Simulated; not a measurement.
# C5H6: a spread of methods and bases, part 2 of 2

Gaussian basis; the settings change from run to run.

### Step 6. wPBEh/x2c-TZVPPall

in.yaml

```yaml
crystal:
  periodic: [false, false, false]
  atoms:
    - {symbol: C, position_ang: [-0.775476, 0.257736, -1.077605]}
    - {symbol: C, position_ang: [-0.823309, -0.948181, -0.502264]}
    - {symbol: C, position_ang: [0.469564, -0.737174, 0.251209]}
    - {symbol: C, position_ang: [0.353270, 0.507687, 1.093197]}
    - {symbol: C, position_ang: [0.523777, 0.626767, -0.399767]}
    - {symbol: H, position_ang: [-1.478169, 0.838956, -1.662661]}
    - {symbol: H, position_ang: [-1.579762, -1.721425, -0.441036]}
    - {symbol: H, position_ang: [1.295506, -1.427616, 0.353453]}
    - {symbol: H, position_ang: [-0.604662, 0.757881, 1.537653]}
    - {symbol: H, position_ang: [1.223870, 0.759772, 1.693818]}
    - {symbol: H, position_ang: [1.395381, 1.085606, -0.845998]}
basis:
  gaussian: {orbitals: x2c-TZVPPall}
hamiltonian: {xc: {name: wPBEh}}
output: {forces: true}
```

On the command line:

```bash
> dft run in.yaml --threads 4 --pin off --events-out ev --progress --plain --max-ram 10444MiB
```

The log of the run, shortened:

```text
Functional definition: wPBEh
  name "wPBEh"
  cite "Heyd, Scuseria & Ernzerhof, J. Chem. Phys. 118, 8207 (2003) doi:10.1063/1.1564060"
  cite "Krukau, Vydrov, Izmaylov & Scuseria, J. Chem. Phys. 125, 224106 (2006) doi:10.1063/1.2404663"
  cite "Heyd & Scuseria, J. Chem. Phys. 120, 7274 (2004) doi:10.1063/1.1668634"
  cite "Ernzerhof & Perdew, J. Chem. Phys. 109, 3313 (1998) doi:10.1063/1.476928"
  cite "Perdew, Burke & Ernzerhof, Phys. Rev. Lett. 77, 3865 (1996) doi:10.1103/PhysRevLett.77.3865"
  parent pbe
[...]
1254 factors; their error is unknown
108 factors; integrals over basis functions are off by at most 2.7e-7 eV
[...]
mean field -5277.78593422 eV, -193.9550556707 hartree, gradient 7.9e-5 eV, S^2 0.000000; 0 other end points of the search recorded, 0 dependent functions left out
[...]
Atom 1 at    -0.823309    -0.948181    -0.502264 Å, force    -0.003641     0.010200    -0.006279 eV/Å
Atom 2 at     0.469564    -0.737174     0.251209 Å, force     0.002348    -0.003984    -0.010894 eV/Å
Atom 3 at     0.353270     0.507687     1.093197 Å, force     0.013123     0.012998     0.027682 eV/Å
Atom 4 at     0.523777     0.626767    -0.399767 Å, force     0.001620    -0.004844    -0.007688 eV/Å
Atom 5 at    -1.478169     0.838956    -1.662661 Å, force     0.020634    -0.018643     0.015349 eV/Å
Atom 6 at    -1.579762    -1.721425    -0.441036 Å, force     0.022032     0.022152    -0.004167 eV/Å
Atom 7 at     1.295506    -1.427616     0.353453 Å, force    -0.028031     0.022990    -0.001850 eV/Å
Atom 8 at    -0.604662     0.757881     1.537653 Å, force     0.037576    -0.007474    -0.012549 eV/Å
Atom 9 at     1.223870     0.759772     1.693818 Å, force    -0.032292    -0.007109    -0.017165 eV/Å
Atom 10 at     1.395381     1.085606    -0.845998 Å, force    -0.029700    -0.014177     0.015699 eV/Å
Dipole moment:     0.057622     0.030678     0.069010 e Å
```

Wall time 3.6 s (4 threads of Arm Neoverse V2, shared host); peak memory 0.65 GiB.

Largest force 0.040 eV/Å, dipole 0.46 D.

### Step 7. PBE0/6-31++G**

Set apart from the defaults: atoms shaken by 0.03 Å.

in.yaml

```yaml
crystal:
  periodic: [false, false, false]
  atoms:
    - {symbol: C, position_ang: [-0.781170, 0.235783, -1.089458]}
    - {symbol: C, position_ang: [-0.804435, -0.966781, -0.542359]}
    - {symbol: C, position_ang: [0.459050, -0.677419, 0.298264]}
    - {symbol: C, position_ang: [0.361070, 0.530234, 1.095457]}
    - {symbol: C, position_ang: [0.502665, 0.711902, -0.403043]}
    - {symbol: H, position_ang: [-1.514482, 0.792339, -1.630543]}
    - {symbol: H, position_ang: [-1.618392, -1.707322, -0.411715]}
    - {symbol: H, position_ang: [1.278129, -1.427195, 0.336274]}
    - {symbol: H, position_ang: [-0.645820, 0.781215, 1.606494]}
    - {symbol: H, position_ang: [1.235620, 0.750438, 1.705291]}
    - {symbol: H, position_ang: [1.393667, 1.045256, -0.816727]}
basis:
  gaussian: {orbitals: "6-31++G**"}
hamiltonian: {xc: {name: PBE0}}
output: {forces: true}
```

Same command.

The log of the run, shortened:

```text
Functional definition: PBE0
  name "PBE0"
  cite "Adamo & Barone, J. Chem. Phys. 110, 6158 (1999) doi:10.1063/1.478522"
  cite "Perdew, Burke & Ernzerhof, Phys. Rev. Lett. 77, 3865 (1996) doi:10.1103/PhysRevLett.77.3865"
  parent pbe
[...]
1191 factors; integrals over basis functions are off by at most 1.2e-3 eV
[...]
mean field -5273.47155344 eV, -193.7965051017 hartree, gradient 3.7e-5 eV, S^2 0.000000; 0 other end points of the search recorded, 0 dependent functions left out
[...]
reference -5273.47162061 eV, -193.7965075701 hartree; 18, 18 occupied and 113, 113 virtual orbitals, 1191 factors
Total energy: -5273.47162061 eV, -193.7965075701 hartree
Atom 0 at    -0.781170     0.235783    -1.089458 Å, force     0.682116     1.251726    -0.205658 eV/Å
Atom 1 at    -0.804435    -0.966781    -0.542359 Å, force    -0.155311    -0.658615     1.733688 eV/Å
Atom 2 at     0.459050    -0.677419     0.298264 Å, force     0.270206    -2.223159    -1.736915 eV/Å
Atom 3 at     0.361070     0.530234     1.095457 Å, force    -2.067030     1.242052     1.587553 eV/Å
Atom 4 at     0.502665     0.711902    -0.403043 Å, force    -1.760975    -1.937629     1.026148 eV/Å
Atom 5 at    -1.514482     0.792339    -1.630543 Å, force    -0.420843     0.373649    -0.542172 eV/Å
Atom 6 at    -1.618392    -1.707322    -0.411715 Å, force     0.645849     0.317079    -0.253115 eV/Å
Atom 7 at     1.278129    -1.427195     0.336274 Å, force    -0.330194     0.844840     0.166541 eV/Å
Atom 8 at    -0.645820     0.781215     1.606494 Å, force     1.662489    -0.278092    -0.817810 eV/Å
Atom 9 at     1.235620     0.750438     1.705291 Å, force     0.022353     0.183425    -0.037471 eV/Å
Atom 10 at     1.393667     1.045256    -0.816727 Å, force     1.451339     0.884724    -0.920788 eV/Å
Dipole moment:     0.053471     0.014286     0.097462 e Å
```

It took 1.6 s on 4 threads of Arm Neoverse V2, shared host.

Largest force 2.887 eV/Å, dipole 0.54 D.

### Step 8. wPBEh/pcseg-2

Set apart from the defaults: unrestricted orbitals.

in.yaml

```yaml
crystal:
  periodic: [false, false, false]
  atoms:
    - {symbol: C, position_ang: [-0.775476, 0.257736, -1.077605]}
    - {symbol: C, position_ang: [-0.823309, -0.948181, -0.502264]}
    - {symbol: C, position_ang: [0.469564, -0.737174, 0.251209]}
    - {symbol: C, position_ang: [0.353270, 0.507687, 1.093197]}
    - {symbol: C, position_ang: [0.523777, 0.626767, -0.399767]}
    - {symbol: H, position_ang: [-1.478169, 0.838956, -1.662661]}
    - {symbol: H, position_ang: [-1.579762, -1.721425, -0.441036]}
    - {symbol: H, position_ang: [1.295506, -1.427616, 0.353453]}
    - {symbol: H, position_ang: [-0.604662, 0.757881, 1.537653]}
    - {symbol: H, position_ang: [1.223870, 0.759772, 1.693818]}
    - {symbol: H, position_ang: [1.395381, 1.085606, -0.845998]}
basis:
  gaussian: {orbitals: pcseg-2}
magnetization: {spin_polarized: true, initial_magnetization: 0}
hamiltonian: {xc: {name: wPBEh}}
```

Same command.

The log of the run, shortened:

```text
Functional definition: wPBEh
  name "wPBEh"
  cite "Heyd, Scuseria & Ernzerhof, J. Chem. Phys. 118, 8207 (2003) doi:10.1063/1.1564060"
  cite "Krukau, Vydrov, Izmaylov & Scuseria, J. Chem. Phys. 125, 224106 (2006) doi:10.1063/1.2404663"
  cite "Heyd & Scuseria, J. Chem. Phys. 120, 7274 (2004) doi:10.1063/1.1668634"
  cite "Ernzerhof & Perdew, J. Chem. Phys. 109, 3313 (1998) doi:10.1063/1.476928"
  cite "Perdew, Burke & Ernzerhof, Phys. Rev. Lett. 77, 3865 (1996) doi:10.1103/PhysRevLett.77.3865"
  parent pbe
[...]
1112 factors; their error is unknown
97 factors; integrals over basis functions are off by at most 2.8e-7 eV
[...]
mean field -5275.68329327 eV, -193.8777850411 hartree, gradient 8.2e-5 eV, S^2 0.000000; 0 other end points of the search recorded, 0 dependent functions left out
reference -5275.68334349 eV, -193.8777868867 hartree; 18, 18 occupied and 216, 216 virtual orbitals, 1112 factors
Total energy: -5275.68334349 eV, -193.8777868867 hartree
```

Run time: 4.3 s. Hardware: 4 threads of Arm Neoverse V2, shared host; peak memory 0.67 GiB.

⟨S²⟩ 0.000.

### Step 9. wB97/cc-pVDZ

Options: charge +1, multiplicity 2, restricted open-shell orbitals, relativity set to none.

Edit in.yaml of step 8 so:

```diff
@@ -15,4 +15,5 @@
 basis:
-  gaussian: {orbitals: pcseg-2}
-magnetization: {spin_polarized: true, initial_magnetization: 0}
-hamiltonian: {xc: {name: wPBEh}}
+  gaussian: {orbitals: cc-pVDZ}
+total_charge: 1
+magnetization: {spin_polarized: false, initial_magnetization: 1}
+hamiltonian: {xc: {name: wB97}, pseudopotentials: {relativity: none}}
```

Launched as before.

The log of the run, shortened:

```text
Functional definition: wB97
  name "wB97"
  cite "Chai & Head-Gordon, J. Chem. Phys. 128, 084106 (2008) doi:10.1063/1.2834918"
  cite "Becke, J. Chem. Phys. 107, 8554 (1997) doi:10.1063/1.475007"
[...]
  # The coefficients of nought are those of the uniform gas.
[...]
      + integral(e_c_pw_opposite_spin*poly(b97_u_opposite, 1, cos1, cos2, cos3, cos4))
1248 factors; their error is unknown
386 factors; integrals over basis functions are off by at most 1.6e-5 eV
[...]
mean field -5270.65928266 eV, -193.6931560566 hartree, gradient 2.1e-5 eV, S^2 0.750000; 0 other end points of the search recorded, 0 dependent functions left out
reference -5270.65927458 eV, -193.6931557596 hartree; 18, 17 occupied and 82, 83 virtual orbitals, 1248 factors
Total energy: -5270.65927458 eV, -193.6931557596 hartree
```

It took 4.9 s on 4 threads of Arm Neoverse V2, shared host.

### Step 10. All runs side by side

```
             level  charge  multiplicity  geometry  functions  energy (eV)   time
   r2SCAN0/pcseg-2      -1             2   relaxed        234    -5276.017   17 s
 SVWN5/aug-pcseg-2       0             1   relaxed        368    -5232.655  2.4 s
     wB97/def2-SVP       1             2   relaxed        100    -5266.444  4.3 s
  wB97/aug-cc-pVTZ       0             1    shaken        368    -5280.207   10 s
wPBEh/x2c-TZVPPall       0             1   relaxed        239    -5277.786  3.6 s
    PBE0/6-31++G**       0             1    shaken        131    -5273.472  1.6 s
     wPBEh/pcseg-2       0             1   relaxed        234    -5275.683  4.3 s
      wB97/cc-pVDZ       1             2   relaxed        100    -5270.659  4.9 s
```

### Step 11. What came out

The summary covers parts 1 to 2.

| quantity | value |
| --- | --- |
| runs | 8 |
| quickest | PBE0/6-31++G**, 1.6 s |
| slowest | r2SCAN0/pcseg-2, 17 s |
| spread of total energies, same state and geometry | 45.1 eV |
| dipole, same state and geometry | 0.46 to 0.52 D |

**Reading.** Run time spans a factor of 10, from PBE0/6-31++G** to r2SCAN0/pcseg-2. The jobs differ in tasks and options as well as level. Total energies at one charge and spin differ by 45 eV between levels, so only differences within one level mean anything. At the PBE0-D4/def2-TZVP geometry and in the same state, runs without warnings or point charges leave forces up to 0.55 eV/Å (SVWN5/aug-pcseg-2), against 13.5 eV/Å where the atoms were moved.
